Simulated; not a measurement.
According to PBE in a plane-wave PAW code, CoS2 in the cubic phase (Pa-3; Co on 4a, S on 8c) relaxes to a = 5.508 Å. Co has 6 nearest neighbours from 2.31 Å (octahedral); S has 4 nearest neighbours from 2.15 Å (tetrahedral). Against the elements it lies at -35 kJ/mol-atom, with no fitted shifts.

Electronic character: metallic (no gap). The magnetic state found is ferromagnetic. The net moment is 0.33 μB per atom.

Measured, for comparison: ΔH_f (eV/atom) -0.53 [room temperature; 298 K; as given in Amanda Wang, Ryan Kingsbury, Matthew McDermott et al., Scientific Reports (2021), doi:10.1038/s41598-021-94550-5] against -0.37. The calculation is for a static lattice.

The first step of the workflow began from a Materials Project structure, measured or hypothetical; the Crystallography Open Database files this formula in space group No. 205, but the cells were not matched. Its standing as an ambient phase is unchecked. Symmetry was held in the PBE relaxation; its stability against distortions is not shown here. Spin order of the final state: ferromagnetic, chosen from 2 collinear starts compared on coarse meshes (ties went to the first, and starts can fall back to one state), not a proven ground state. No Hubbard U is applied. The compound may be a true metal, but semilocal functionals without U, or a wrong spin order, can also close a gap. The references are the lowest solids computed at this level, not always the standard phases.

Potentials: the earlier of the program's two PAW sets.
